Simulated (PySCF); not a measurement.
# BCl (SMILES [B]Cl): wB97M-V/def2-TZVPPD

Aim: the vertical ionisation energy of BCl at wB97M-V/def2-TZVPPD, from 2 runs. Input form: a Python script.

The results are computed with PySCF 2.14.0.

2 further runs of the same task are left out: 2 set aside as unsound or not needed.

## 1. Starting point

BCl has 2 atoms, charge 0, and is taken as a singlet. SMILES: `[B]Cl`. Geometry: relaxed at PBE0-D4/def2-TZVP.

Bond lengths: B1–Cl2 1.718 Å.

## 2. The energy at wB97M-V/def2-TZVPPD

File calc.py:

```python
from pyscf import gto, dft

mol = gto.Mole()
mol.atom = '''
B      0.000000     0.000000    -0.131638
Cl     0.000000     0.000000     3.114628
'''
mol.max_memory = 1860
mol.basis = 'def2-tzvppd'
mol.unit = 'bohr'
mol.verbose = 3
mol.spin = 0
mol.build()

mf = dft.RKS(mol)
mf.xc = 'wb97m-v'
mf.grids.level = 5
mf.nlcgrids.level = 1
mf.conv_tol = 1e-10
mf.kernel()
if not mf.converged:
    mf = mf.newton().run(mf.mo_coeff, mf.mo_occ)

e_final = mf.e_tot
print('Final energy', e_final)
```

Started as:

```bash
OMP_NUM_THREADS=1 python calc.py
```

Output:

```text
converged SCF energy = -484.975662313143
Final energy -484.97566231314323
```

It took 20 s on 1 thread of Arm Neoverse V1, shared host; peak memory 0.46 GiB.

## 3. The doublet cation

File input.py:

```python
from pyscf import gto, dft

system = gto.Mole()
system.atom = '''
B        0.000000       0.000000      -0.069660
Cl       0.000000       0.000000       1.648190
'''
system.verbose = 4
system.charge = 1
system.basis = 'def2-tzvppd'
system.max_memory = 1860
system.spin = 1
system.build()

mf = dft.UKS(system, xc='wb97m-v')
mf.nlcgrids.level = 1
mf.conv_tol = 1e-10
mf.grids.level = 5
mf.kernel()
if not mf.converged:
    mf = mf.newton().run(mf.mo_coeff, mf.mo_occ)

etot = mf.e_tot
print('Final energy', etot)
```

Started as:

```bash
OMP_NUM_THREADS=1 python input.py
```

Output:

```text
PySCF version 2.14.0

[INPUT] num. atoms = 2
[INPUT] num. electrons = 21
[INPUT] charge = 1
[INPUT] spin (= nelec alpha-beta = 2S) = 1
[INPUT] symmetry False subgroup None
[INPUT] Mole.unit = angstrom
[INPUT] Symbol           X                Y                Z      unit          X                Y                Z       unit  Magmom
[INPUT]  1 B      0.000000000000   0.000000000000  -0.069660000000 AA    0.000000000000   0.000000000000  -0.131638321837 Bohr   0.0
[INPUT]  2 Cl     0.000000000000   0.000000000000   1.648190000000 AA    0.000000000000   0.000000000000   3.114627701247 Bohr   0.0

nuclear repulsion = 26.183929288471
number of shells = 30
number of NR pGTOs = 124
number of NR cGTOs = 88
basis = def2-tzvppd
ecp = {}

******** <class 'pyscf.dft.uks.UKS'> ********
method = UKS
initial guess = minao
damping factor = 0
level_shift factor = 0
DIIS = <class 'pyscf.scf.diis.CDIIS'>
diis_start_cycle = 1
diis_space = 8
diis_damp = 0
SCF conv_tol = 1e-10
SCF conv_tol_grad = None
SCF max_cycles = 50
direct_scf = True
direct_scf_tol = 1e-13
number electrons alpha = 11  beta = 10
XC library pyscf.dft.libxc version 7.0.0
    S. Lehtola, C. Steigemann, M. J.T. Oliveira, and M. A.L. Marques.,  SoftwareX 7, 1–5 (2018)
XC functionals = wb97m-v
radial grids:
    Treutler-Ahlrichs [JCP 102, 346 (1995); DOI:10.1063/1.469408] (M4) radial grids

becke partition: Becke, JCP 88, 2547 (1988); DOI:10.1063/1.454033
pruning grids: <function nwchem_prune>
grids dens level: 5
symmetrized grids: False
atomic radii adjust function: <function treutler_atomic_radii_adjust>
** Following is NLC and NLC Grids **
NLC functional = wb97m-v
radial grids:
    Treutler-Ahlrichs [JCP 102, 346 (1995); DOI:10.1063/1.469408] (M4) radial grids

becke partition: Becke, JCP 88, 2547 (1988); DOI:10.1063/1.454033
pruning grids: <function nwchem_prune>
grids dens level: 1
symmetrized grids: False
atomic radii adjust function: <function treutler_atomic_radii_adjust>
small_rho_cutoff = 0
Set gradient conv threshold to 1e-05
tot grids = 86208
tot grids = 11496
init E= -485.042661219245
[... the frontier-level lines of each cycle are left out ...]


cycle= 1 E= -484.50953514141  delta_E= 0.533  |g|=  0.3  |ddm|= 0.796
cycle= 2 E= -484.55077944817  delta_E= -0.0412  |g|= 0.301  |ddm|= 0.534
cycle= 3 E= -484.599678758228  delta_E= -0.0489  |g|= 0.0537  |ddm|= 0.237
cycle= 4 E= -484.601583414671  delta_E= -0.0019  |g|= 0.018  |ddm|= 0.0663
cycle= 5 E= -484.602208207296  delta_E= -0.000625  |g|= 0.00762  |ddm|= 0.0321
cycle= 6 E= -484.602394583622  delta_E= -0.000186  |g|= 0.00271  |ddm|= 0.0216
cycle= 7 E= -484.602420939518  delta_E= -2.64e-05  |g|= 0.000863  |ddm|= 0.00995
cycle= 8 E= -484.602423720164  delta_E= -2.78e-06  |g|= 0.000346  |ddm|= 0.00276
cycle= 9 E= -484.602424160532  delta_E= -4.4e-07  |g|= 0.000116  |ddm|= 0.000992
cycle= 10 E= -484.602424217084  delta_E= -5.66e-08  |g|= 2.97e-05  |ddm|= 0.000398
cycle= 11 E= -484.602424219828  delta_E= -2.74e-09  |g|= 7.09e-06  |ddm|= 9.35e-05
cycle= 12 E= -484.602424219894  delta_E= -6.59e-11  |g|= 2.48e-06  |ddm|= 1.37e-05
Extra cycle  E= -484.602424219896  delta_E= -2.16e-12  |g|= 1.95e-06  |ddm|= 4.31e-06
converged SCF energy = -484.602424219896  <S^2> = 0.75547712  2S+1 = 2.0054696
Final energy -484.6024242198962
```

It took 36 s on 1 thread of Arm Neoverse V1, shared host; peak memory 0.46 GiB.

## 4. Results

Level: wB97M-V/def2-TZVPPD.

| quantity | value |
| --- | --- |
| singlet BCl: total energy | -484.97566 Eh |
| singlet BCl: dipole moment | 1.54 D |
| singlet BCl: HOMO energy | -9.70 eV |
| singlet BCl: LUMO energy | 0.22 eV |
| singlet BCl: HOMO–LUMO gap | 9.93 eV |
| doublet cation: total energy | -484.60242 Eh |
| doublet cation: HOMO energy (highest over α and β) | -19.65 eV |
| doublet cation: LUMO energy (lowest over α and β) | -10.52 eV |
| doublet cation: ⟨S²⟩ | 0.755 |
| vertical ionisation energy (to the doublet cation) | 10.156 eV |

In words: Removing an electron at fixed nuclei costs 10.16 eV (980 kJ/mol). The negative HOMO energy of the first species, 9.70 eV, lies 0.45 eV below that difference.
